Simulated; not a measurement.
According to plane-wave PAW HSE06, Ge in the diamond structure (Fd-3m) relaxes to a = 5.683 Å. Ge has 4 nearest neighbours from 2.46 Å (tetrahedral).

It is gapped at this level: 0.73 eV (direct). The valence maximum lies at Γ and the conduction minimum at Γ. Real Ge has an indirect gap, with its conduction minimum at L, so this calculation misplaces the minimum.

The bulk modulus is 73.1 GPa.

Measured, for comparison: gap (eV) 0.79 [indirect, Γ to L; static lattice; as given in Anna Miglio, Véronique Brousseau-Couture, Emile Godbout et al., npj Computational Materials (2020), arXiv:2011.12765] against 0.73 (direct, at Γ; no spin–orbit coupling); a (Å) 5.644 [static lattice; 0 K; as given in Daniel Mejia-Rodriguez, S. B. Trickey, Physical review. B. (2018), arXiv:1807.09216] against 5.683; B₀ (GPa) 77.3 [static lattice; 0 K; as given in arXiv:2110.11888] against 73.1. The calculation is for a static lattice.

The HSE06 relaxation kept the symmetry of its start. The hybrid was solved on a coarse mesh, the path and, where they were found, the r²SCAN edge points; its band edges are the extreme levels among these. Spin–orbit coupling is left out wherever it is not named.

Potentials: the later of the program's two PAW sets.
